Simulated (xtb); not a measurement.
xtb input (GFN2-xTB):

```bash
xtb mol.xyz --gfn 2 --ohess tight --chrg -1 --uhf 1
```
mol.xyz:
```
5

Cl    -1.41850814     0.87455985    -0.03380038
C     -0.04095078    -0.16212243     0.03442081
Cl     1.49262778     0.83794556    -0.07345704
H      0.01208717    -0.68839561     0.94281088
H     -0.04431121    -0.81489146    -0.83273167
```

Output:

```
-----------------------------------------------------------
     |                   =====================                   |
     |                           x T B                           |
     |                   =====================                   |
     |                         S. Grimme                         |
     |          Mulliken Center for Theoretical Chemistry        |
     |                    University of Bonn                     |
      -----------------------------------------------------------

   xtb is free software: you can redistribute it and/or modify it under
   the terms of the GNU Lesser General Public License as published by
   the Free Software Foundation, either version 3 of the License, or
   (at your option) any later version.

   xtb is distributed in the hope that it will be useful,
   but WITHOUT ANY WARRANTY; without even the implied warranty of
   MERCHANTABILITY or FITNESS FOR A PARTICULAR PURPOSE.  See the
   GNU Lesser General Public License for more details.

   Cite this work as:
   * C. Bannwarth, E. Caldeweyher, S. Ehlert, A. Hansen, P. Pracht,
     J. Seibert, S. Spicher, S. Grimme, WIREs Comput. Mol. Sci., 2020, 11,
     e01493. DOI: 10.1002/wcms.1493

   for GFN2-xTB:
   * C. Bannwarth, S. Ehlert and S. Grimme., J. Chem. Theory Comput., 2019,
     15, 1652-1671. DOI: 10.1021/acs.jctc.8b01176
   for GFN1-xTB:
   * S. Grimme, C. Bannwarth, P. Shushkov, J. Chem. Theory Comput., 2017,
     13, 1989-2009. DOI: 10.1021/acs.jctc.7b00118
   for GFN0-xTB:
   * P. Pracht, E. Caldeweyher, S. Ehlert, S. Grimme, ChemRxiv, 2019, preprint.
     DOI: 10.26434/chemrxiv.8326202.v1
   for GFN-FF:
   * S. Spicher and S. Grimme, Angew. Chem. Int. Ed., 2020, 59, 15665-15673.
     DOI: 10.1002/anie.202004239

   for ALPB and GBSA implicit solvation:
   * S. Ehlert, M. Stahn, S. Spicher, S. Grimme, J. Chem. Theory Comput.,
     2021, 17, 4250-4261. DOI: 10.1021/acs.jctc.1c00471

   for ddCOSMO and CPCM-X implicit solvation:
   * M. Stahn, S. Ehlert, S. Grimme, J. Phys. Chem. A,
     2023, XX, XXXX-XXXX. DOI: 10.1021/acs.jpca.3c04382

   for DFT-D4:
   * E. Caldeweyher, C. Bannwarth and S. Grimme, J. Chem. Phys., 2017,
     147, 034112. DOI: 10.1063/1.4993215
   * E. Caldeweyher, S. Ehlert, A. Hansen, H. Neugebauer, S. Spicher,
     C. Bannwarth and S. Grimme, J. Chem. Phys., 2019, 150, 154122.
     DOI: 10.1063/1.5090222
   * E. Caldeweyher, J.-M. Mewes, S. Ehlert and S. Grimme, Phys. Chem. Chem. Phys.
     2020, 22, 8499-8512. DOI: 10.1039/D0CP00502A

   for sTDA-xTB:
   * S. Grimme and C. Bannwarth, J. Chem. Phys., 2016, 145, 054103.
     DOI: 10.1063/1.4959605

   in the mass-spec context:
   * V. Asgeirsson, C. Bauer and S. Grimme, Chem. Sci., 2017, 8, 4879.
[...]
   full:      -16.106      -4.696       5.822       0.774       0.353      10.284

           -------------------------------------------------
          |                Geometry Summary                 |
           -------------------------------------------------

      molecular mass/u    :       84.9324926
   center of mass at/Å    :        0.1118826       0.6237996      -0.0367110
  moments of inertia/u·Å² :        0.1375857E+02   0.2557998E+03   0.2661781E+03
rotational constants/cm⁻¹ :        0.1225246E+01   0.6590167E-01   0.6333216E-01

 * 3 selected distances

     #   Z          #   Z                                           value/Å
     1  17 Cl       2   6 C                                       1.7311545 (max)
     2   6 C        4   1 H                                       1.0792239 (min)
     2   6 C        5   1 H                                       1.0794315

 * 2 distinct bonds (by element types)

   Z      Z             #   av. dist./Å        max./Å        min./Å
   1 H    6 C           2     1.0793277     1.0794315     1.0792239
   6 C   17 Cl          1     1.7311545     1.7311545     1.7311545

           -------------------------------------------------
          |               Frequency Printout                |
           -------------------------------------------------
 projected vibrational frequencies (cm⁻¹)
eigval :       -0.00    -0.00    -0.00    -0.00     0.00     0.00
eigval :       83.04   255.36   378.52   676.45   847.62  1050.00
eigval :     1361.82  3042.06  3082.12
 reduced masses (amu)
   1: 28.86   2: 32.36   3: 34.77   4: 33.59   5: 31.38   6: 13.60   7: 27.67   8: 20.56
   9:  3.74  10: 15.88  11:  4.52  12:  2.39  13:  1.94  14:  1.38  15:  2.16
 IR intensities (km·mol⁻¹)
   1:  9.80   2:  5.76   3: 11.42   4:  0.65   5: 11.47   6:  6.76   7:  1.11   8: 43.50
   9:  4.12  10: 75.50  11: 77.42  12:  0.15  13: 50.80  14: 10.39  15: 22.23
 Raman intensities (Ä⁴*amu⁻¹)
   1:  0.00   2:  0.00   3:  0.00   4:  0.00   5:  0.00   6:  0.00   7:  0.00   8:  0.00
   9:  0.00  10:  0.00  11:  0.00  12:  0.00  13:  0.00  14:  0.00  15:  0.00
 output can be read by thermo (or use thermo option).
 writing <g98.out> molden fake output.
 recommended (thermochemical) frequency scaling factor: 1.0
           -------------------------------------------------
          |             Thermodynamic Functions             |
Molecule has the following symmetry elements: (sigma)
It seems to be the Cs point group
Note: The following floating-point exceptions are signalling: IEEE_UNDERFLOW_FLAG IEEE_DENORMAL
normal termination of xtb
           -------------------------------------------------

cs  symmetry found (for desy threshold:  0.10E+00) used in thermo

          ...................................................
          :                      SETUP                      :
          :.................................................:
          :  # frequencies                           9      :
          :  # imaginary freq.                       0      :
          :  linear?                             false      :
          :  only rotor calc.                    false      :
          :  symmetry                               cs      :
          :  rotational number                       1      :
          :  scaling factor                  1.0000000      :
          :  rotor cutoff                   50.0000000 cm⁻¹ :
          :  imag. cutoff                  -20.0000000 cm⁻¹ :
          :.................................................:

    mode    ω/cm⁻¹     T·S(HO)/kcal·mol⁻¹    T·S(FR)/kcal·mol⁻¹   T·S(vib)
   ------------------------------------------------------------------------
       1     83.04    -1.13825 ( 88.38%)    -0.90593 ( 11.62%)    -1.11126
       2    255.36    -0.50485 ( 99.85%)    -0.57337 (  0.15%)    -0.50495
   ------------------------------------------------------------------------

   temp. (K)  partition function   enthalpy   heat capacity  entropy
                                   cal/mol     cal/K/mol   cal/K/mol   J/K/mol
 298.15  VIB   5.43                 1132.501      7.014      7.071
         ROT  0.739E+05              888.752      2.981     25.260
         INT  0.402E+06             2021.253      9.995     32.331
         TR   0.757E+27             1481.254      4.968     39.213
         TOT                        3502.5069    14.9629    71.5443   299.3413

       T/K    H(0)-H(T)+PV         H(T)/Eh          T*S/Eh         G(T)/Eh
   ------------------------------------------------------------------------
    298.15    0.558160E-02    0.301334E-01    0.339930E-01   -0.385962E-02
   ------------------------------------------------------------------------

         :::::::::::::::::::::::::::::::::::::::::::::::::::::
         ::                  THERMODYNAMIC                  ::
         :::::::::::::::::::::::::::::::::::::::::::::::::::::
         :: total free energy         -12.426009646039 Eh   ::
         ::.................................................::
         :: total energy              -12.422150027704 Eh   ::
         :: zero point energy           0.024551779441 Eh   ::
         :: G(RRHO) w/o ZPVE           -0.028411397776 Eh   ::
         :: G(RRHO) contrib.           -0.003859618335 Eh   ::
         :::::::::::::::::::::::::::::::::::::::::::::::::::::

optimized geometry written to: xtbopt.xyz

           -------------------------------------------------
          | TOTAL ENERGY              -12.422150027704 Eh   |
          | TOTAL ENTHALPY            -12.392016648191 Eh   |
          | TOTAL FREE ENERGY         -12.426009646039 Eh   |
          | GRADIENT NORM               0.000198326306 Eh/α |
          | HOMO-LUMO GAP               4.410124736047 eV   |
           -------------------------------------------------

------------------------------------------------------------------------
------------------------------------------------------------------------
 total:
 SCF:
 ANC optimizer:
 analytical hessian:
```
